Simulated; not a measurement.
# CHP (singlet): one geometry, many settings at distance C1–H3 = 0.954 Å

What do other methods and options give for CHP (singlet) at this geometry, and how long do they take?

The runs use an electronic-structure code, Gaussian basis; the settings change from run to run.

17 further runs of the same task are left out: 14 that didn't finish, 3 set aside as unsound or not needed. Runs told in other sessions of the task aren't counted.

**1. What is computed**

The geometry derives from a PBE0/def2-TZVP stationary point (not a proven minimum). One bond is set to the value named and the two fragments are kept rigid.

3 atoms, charge 0, spin multiplicity 1.

Atoms are counted from 1 here; the program's logs count them from 0.

Bond lengths: C1–P2 1.531 Å, C1–H3 0.954 Å. Angles: P2–C1–H3 180.0°.

**2. CASSCF(12,8)/6-31G***

Contents of in.yaml:

```yaml
crystal:
  periodic: [false, false, false]
  atoms:
    - {symbol: C, position_ang: [0.000000, 0.000000, 0.192200]}
    - {symbol: P, position_ang: [0.000000, 0.000000, -1.338400]}
    - {symbol: H, position_ang: [0.000000, 0.000000, 1.146200]}
basis:
  gaussian: {orbitals: "6-31G*"}
correlation: {active_space: {window: {electrons: 12, orbitals: 8}}}
scf: {lower_state_search: off}
output: {forces: true}
```

Started as:

```sh
> dft run in.yaml --threads 1 --pin off --events-out ev --progress --plain --max-ram 2393MiB
```

The log of the run:

```text
Functional definition: HF
  name "HF"
  cite "Fock, Z. Phys. 61, 126 (1930) doi:10.1007/BF01340294"
  parent pbe
  exchange = exact_x
  correlation = 0
these checks for a lower state are left out or cut short: stability, starts, cluster_reference, orbital_swaps, neighbouring_geometries, increment
344 factors; integrals over basis functions are off by at most 6.8e-4 eV
mean field evaluation 1: about -10314.7972 eV, gradient 1.7e1 eV
mean field evaluation 2: about -10314.8069 eV, gradient 1.7e1 eV
mean field evaluation 4: about -10315.6278 eV, gradient 2.8e0 eV
mean field evaluation 8: about -10315.6544 eV, gradient 1.4e-5 eV
mean field -10315.65438227 eV, -379.0933063466 hartree, gradient 2.1e-6 eV, S^2 0.000000; 0 other end points of the search recorded, 0 dependent functions left out
reference -10315.65438227 eV, -379.0933063466 hartree; 11, 11 occupied and 25, 25 virtual orbitals, 344 factors
state -10317.69346639 eV, -379.1682413061 hartree
the calculation of the forces begins
Total energy: -10317.69346639 eV, -379.1682413061 hartree
Atom 0 at     0.000000     0.000000     0.192200 Å, force    -0.000000     0.000000    -5.246485 eV/Å
Atom 1 at     0.000000     0.000000    -1.338400 Å, force     0.000000    -0.000000    -1.128482 eV/Å
Atom 2 at     0.000000     0.000000     1.146200 Å, force     0.000000     0.000000     6.374967 eV/Å
Dipole moment:     0.000000     0.000000     0.165918 e Å
Checks for a lower state left out: stability, starts, cluster_reference, orbital_swaps, neighbouring_geometries, increment
```

It took 0.42 s on 1 thread of Arm Neoverse V1, shared host.

From the report: 784 determinants; active occupations 2.00, 2.00, 2.00, 1.99, 1.92, 1.92, 0.09, 0.09.

**3. BCCD(T) on UHF/6-31G**

in.yaml, as its differences from that of step 2:

```diff
@@ -7,4 +7,6 @@
 basis:
-  gaussian: {orbitals: "6-31G*"}
-correlation: {active_space: {window: {electrons: 12, orbitals: 8}}}
+  gaussian: {orbitals: 6-31G, fitting: {mean_field: def2-universal-jkfit}, point_charges: [{charge: 1.00, position_ang: [2.714, 0.134, 0.319]}]}
+magnetization: {spin_polarized: true, initial_magnetization: 0}
+hamiltonian: {pseudopotentials: {relativity: scalar}}
+correlation: {method: bccd_t, electrons: outside_noble_gas}
 scf: {lower_state_search: off}
```

Same command.

The log of the run:

```text
Functional definition: HF
  name "HF"
  cite "Fock, Z. Phys. 61, 126 (1930) doi:10.1007/BF01340294"
  parent pbe
  exchange = exact_x
  correlation = 0
these checks for a lower state are left out or cut short: starts, cluster_reference, orbital_swaps, neighbouring_geometries, increment
221 factors; integrals over basis functions are off by at most 1.5e-2 eV
mean field evaluation 1: about -10333.8796 eV, gradient 1.3e1 eV
mean field evaluation 2: about -10334.1585 eV, gradient 1.2e1 eV
mean field evaluation 4: about -10334.9592 eV, gradient 2.3e-1 eV
mean field evaluation 8: about -10335.0238 eV, gradient 4.6e-1 eV
mean field -10335.06961591 eV, -379.8068030227 hartree, gradient 1.3e-6 eV, S^2 0.464066; 1 other end points of the search recorded, 0 dependent functions left out
6 core orbitals not correlated: weight in the atoms' cores, before any rotation towards them, 1.000 or more for the frozen orbitals, at most 0.000 for the correlated occupied ones
reference -10335.06961591 eV, -379.8068030227 hartree; 5, 5 occupied and 13, 13 virtual orbitals, 221 factors
second order -3.51630927 eV of doubles, -0.00000000 eV of singles
cycle   1  -3.80222762 eV  change   -2.9e-1 eV  update   1.1e-1
cycle   2  -4.27160570 eV  change   -4.7e-1 eV  update   7.7e-2
cycle   3  -4.62388909 eV  change   -3.5e-1 eV  update   5.9e-2
cycle   4  -4.57297731 eV  change    5.1e-2 eV  update   3.4e-2
cycle   5  -4.48642573 eV  change    8.7e-2 eV  update   2.0e-2
cycle   6  -4.54035361 eV  change   -5.4e-2 eV  update   7.3e-3
cycle   7  -4.46552206 eV  change    7.5e-2 eV  update   5.0e-3
cycle   8  -4.48742906 eV  change   -2.2e-2 eV  update   2.3e-3
cycle   9  -4.48583899 eV  change    1.6e-3 eV  update   3.5e-4
cycle  10  -4.48477251 eV  change    1.1e-3 eV  update   1.2e-4
cycle  11  -4.48486616 eV  change   -9.4e-5 eV  update   2.2e-5
cycle  12  -4.48485840 eV  change    7.8e-6 eV  update   7.6e-6
cycle  13  -4.48486651 eV  change   -8.1e-6 eV  update   3.6e-6
cycle  14  -4.48486772 eV  change   -1.2e-6 eV  update   1.8e-6
cycle  15  -4.48486738 eV  change    3.4e-7 eV  update   6.6e-7
perturbative correction -0.18330625 eV, -0.0067363803 hartree
the calculation of the forces begins
Total energy: -10339.73778953 eV, -379.9783552392 hartree
Relativity: scalar
Atom 0 at     0.000000     0.000000     0.192200 Å, force     1.026495     0.050682    -2.874833 eV/Å
Atom 1 at     0.000000     0.000000    -1.338400 Å, force    -0.114952    -0.005676    -4.120760 eV/Å
Atom 2 at     0.000000     0.000000     1.146200 Å, force    -0.489355    -0.024161     7.122502 eV/Å
Dipole moment:    -0.233621    -0.011535    -0.009531 e Å
Checks for a lower state left out: starts, cluster_reference, orbital_swaps, neighbouring_geometries, increment
```

It took 0.75 s on 1 thread of Arm Neoverse V1, shared host.

From the report: ⟨S²⟩ of the determinant 0.464 (pure singlet: 0.00); correlation -4.6682 eV; largest double amplitude 0.14.

**4. CISDTQ/STO-3G**

Contents of in.yaml:

```yaml
crystal:
  periodic: [false, false, false]
  atoms:
    - {symbol: C, position_ang: [0.000000, 0.000000, 0.192200]}
    - {symbol: P, position_ang: [0.000000, 0.000000, -1.338400]}
    - {symbol: H, position_ang: [0.000000, 0.000000, 1.146200]}
basis:
  gaussian: {orbitals: STO-3G}
correlation: {active_space: {ras: {orbitals: [5, 0, 4], electrons: 10, max_holes: 4, max_particles: 4}, fixed_orbitals: true}}
scf: {lower_state_search: off}
output: {forces: true}
```

Launched as before.

The log of the run:

```text
Functional definition: HF
  name "HF"
  cite "Fock, Z. Phys. 61, 126 (1930) doi:10.1007/BF01340294"
  parent pbe
  exchange = exact_x
  correlation = 0
these checks for a lower state are left out or cut short: starts, cluster_reference, orbital_swaps, neighbouring_geometries, increment
170 factors; integrals over basis functions are off by at most 2.2e-5 eV
mean field evaluation 1: about -10198.0915 eV, gradient 6.6e0 eV
mean field evaluation 2: about -10198.0990 eV, gradient 6.6e0 eV
mean field evaluation 4: about -10198.2622 eV, gradient 2.1e0 eV
mean field evaluation 8: about -10198.2752 eV, gradient 3.2e-5 eV
mean field -10198.27518909 eV, -374.7797005597 hartree, gradient 1.4e-6 eV, S^2 0.000000; 0 other end points of the search recorded, 0 dependent functions left out
reference -10198.27518909 eV, -374.7797005597 hartree; 11, 11 occupied and 4, 4 virtual orbitals, 170 factors
state -10202.75669455 eV, -374.9443928480 hartree
the calculation of the forces begins
Total energy: -10202.75669455 eV, -374.9443928480 hartree
Atom 0 at     0.000000     0.000000     0.192200 Å, force    -0.000000    -0.000000    -8.579594 eV/Å
Atom 1 at     0.000000     0.000000    -1.338400 Å, force    -0.000000     0.000000    -0.012545 eV/Å
Atom 2 at     0.000000     0.000000     1.146200 Å, force     0.000000     0.000000     8.592139 eV/Å
Dipole moment:     0.000000    -0.000000    -0.011006 e Å
Checks for a lower state left out: starts, cluster_reference, orbital_swaps, neighbouring_geometries, increment
```

Run time: 0.63 s. Hardware: 1 thread of Arm Neoverse V1, shared host.

From the report: 2,125 determinants.

**5. BCCD on RHF/6-31G**

Contents of in.yaml:

```yaml
crystal:
  periodic: [false, false, false]
  atoms:
    - {symbol: C, position_ang: [0.000000, 0.000000, 0.192200]}
    - {symbol: P, position_ang: [0.000000, 0.000000, -1.338400]}
    - {symbol: H, position_ang: [0.000000, 0.000000, 1.146200]}
basis:
  gaussian: {orbitals: 6-31G}
magnetization: {spin_polarized: false}
correlation: {method: bccd, electrons: valence}
accuracy: high
scf: {omitted_lower_state_checks: [cluster_reference]}
```

Same command.

The log of the run:

```text
Functional definition: HF
  name "HF"
  cite "Fock, Z. Phys. 61, 126 (1930) doi:10.1007/BF01340294"
  parent pbe
  exchange = exact_x
  correlation = 0
these checks for a lower state are left out or cut short: cluster_reference
509 factors; integrals over basis functions are off by at most 3.8e-9 eV
mean field evaluation 1: about -10313.6385 eV, gradient 1.4e1 eV
mean field evaluation 2: about -10313.6436 eV, gradient 1.4e1 eV
mean field evaluation 4: about -10314.2599 eV, gradient 2.4e0 eV
mean field evaluation 8: about -10314.2815 eV, gradient 7.0e-3 eV
mean field -10314.28153882 eV, -379.0428552807 hartree, gradient 2.5e-8 eV, S^2 0.000000; 0 other end points of the search recorded, 0 dependent functions left out; unrestricted orbitals would lower it
6 core orbitals not correlated: weight in the atoms' cores, before any rotation towards them, 1.000 or more for the frozen orbitals, at most 0.000 for the correlated occupied ones
reference -10314.28153882 eV, -379.0428552807 hartree; 5, 5 occupied and 13, 13 virtual orbitals, 509 factors
second order -4.52700021 eV of doubles, -0.00000000 eV of singles
cycle   1  -4.34634640 eV  change    1.8e-1 eV  update   8.1e-2
cycle   2  -4.53559577 eV  change   -1.9e-1 eV  update   3.3e-2
cycle   3  -4.60450876 eV  change   -6.9e-2 eV  update   1.9e-2
cycle   4  -4.63487636 eV  change   -3.0e-2 eV  update   1.0e-2
cycle   5  -4.64654698 eV  change   -1.2e-2 eV  update   3.4e-3
cycle   6  -4.64598034 eV  change    5.7e-4 eV  update   5.1e-4
cycle   7  -4.64636833 eV  change   -3.9e-4 eV  update   1.2e-4
cycle   8  -4.64642243 eV  change   -5.4e-5 eV  update   2.7e-5
cycle   9  -4.64639911 eV  change    2.3e-5 eV  update   5.9e-6
cycle  10  -4.64640192 eV  change   -2.8e-6 eV  update   1.4e-6
cycle  11  -4.64640237 eV  change   -4.5e-7 eV  update   3.5e-7
cycle  12  -4.64640193 eV  change    4.4e-7 eV  update   1.2e-7
cycle  13  -4.64640186 eV  change    7.0e-8 eV  update   3.7e-8
cycle  14  -4.64640193 eV  change   -7.7e-8 eV  update   2.1e-8
cycle  15  -4.64640064 eV  change    1.3e-6 eV  update   2.7e-7
cycle  16  -4.64640049 eV  change    1.5e-7 eV  update   1.3e-7
cycle  17  -4.64640020 eV  change    2.9e-7 eV  update   4.9e-8
cycle  18  -4.64640019 eV  change    9.0e-9 eV  update   9.1e-9
cycle  19  -4.64640020 eV  change   -9.2e-9 eV  update   3.2e-9
cycle  20  -4.64640020 eV  change  -1.7e-10 eV  update   1.4e-9
cycle  21  -4.64640020 eV  change   -2.2e-9 eV  update  5.9e-10
cycle  22  -4.64640020 eV  change  -2.0e-10 eV  update  1.3e-10
Total energy: -10318.92793902 eV, -379.2136073386 hartree
Checks for a lower state left out: cluster_reference
```

It took 0.51 s on 1 thread of Arm Neoverse V1, shared host.

From the report: correlation -4.6464 eV; largest double amplitude 0.14.

**6. CISD/x2c-TZVPPall**

Contents of in.yaml:

```yaml
crystal:
  periodic: [false, false, false]
  atoms:
    - {symbol: C, position_ang: [0.000000, 0.000000, 0.192200]}
    - {symbol: P, position_ang: [0.000000, 0.000000, -1.338400]}
    - {symbol: H, position_ang: [0.000000, 0.000000, 1.146200]}
basis:
  gaussian: {orbitals: x2c-TZVPPall, fitting: {mean_field: def2-universal-jkfit}}
correlation: {active_space: {ras: {orbitals: [5, 0, 76], electrons: 10, max_holes: 2, max_particles: 2}, fixed_orbitals: true}}
accuracy: high
scf: {lower_state_search: off}
```

The command is unchanged.

The log of the run:

```text
Functional definition: HF
  name "HF"
  cite "Fock, Z. Phys. 61, 126 (1930) doi:10.1007/BF01340294"
  parent pbe
  exchange = exact_x
  correlation = 0
these checks for a lower state are left out or cut short: stability, starts, cluster_reference, orbital_swaps, neighbouring_geometries, increment
221 factors; integrals over basis functions are off by at most 1.1e0 eV
mean field evaluation 1: about -10337.8208 eV, gradient 2.5e1 eV
mean field evaluation 2: about -10338.3960 eV, gradient 2.0e1 eV
mean field evaluation 4: about -10339.4831 eV, gradient 5.7e-1 eV
mean field evaluation 8: about -10339.4840 eV, gradient 1.2e-8 eV
mean field -10339.48400942 eV, -379.9690289922 hartree, gradient 1.2e-8 eV, S^2 0.000000; 0 other end points of the search recorded, 0 dependent functions left out
reference -10339.48400942 eV, -379.9690289922 hartree; 11, 11 occupied and 76, 76 virtual orbitals, 221 factors
state -10347.22206651 eV, -380.2533973454 hartree
Total energy: -10347.22206651 eV, -380.2533973454 hartree
Relativity: scalar
Checks for a lower state left out: stability, starts, cluster_reference, orbital_swaps, neighbouring_geometries, increment
```

Wall time 3.5 s (1 thread of Arm Neoverse V1, shared host).

From the report: 53,741 determinants.

[end of part 1 of 2]
